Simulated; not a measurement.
According to the unnamed program at the PBE level (PAW), Fe in the bcc (W type) structure (Im-3m) relaxes to a = 2.831 Å.

Electronic character: metallic (no gap). The magnetic state found is ferromagnetic.

Measured, for comparison: a (Å) 2.853 [static lattice; 0 K; as given in Daniel Mejia-Rodriguez, S. B. Trickey, Physical review. B. (2018), arXiv:1807.09216] against 2.831. The calculation is for a static lattice.

The cell was relaxed with PBE under the symmetry of its start. The final state is ferromagnetic, chosen from 3 collinear starts compared on coarse meshes (ties went to the first, and starts can fall back to one state), not a proven ground state. Textbook magnetic order: ferromagnetic.

Potentials: the earlier of the program's two PAW sets.
